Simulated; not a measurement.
In the unnamed program at the LDA level (PAW), Sr in the fcc (Cu type) structure (Fm-3m) relaxes to a = 5.783 Å. Sr has 12 nearest neighbours from 4.09 Å (cuboctahedral).

Electronic character: metallic (no gap).

Measured, for comparison: a (Å) 6.045 [static lattice; 0 K; as given in Gábor I. Csonka, John P. Perdew, Adrienn Ruzsinszky et al., Physical Review B (2009), arXiv:0903.4037] against 5.783. The calculation is for a static lattice.

The cell was relaxed with LDA under the symmetry of its start. The volume lies 12 % below the measured one (static lattice; 0 K; as given in Gábor I. Csonka, John P. Perdew, Adrienn Ruzsinszky et al., Physical Review B (2009), arXiv:0903.4037). Scalar-relativistic: spin–orbit coupling is off unless named, which matters more the heavier the elements.

Potentials: the later of the program's two PAW sets.
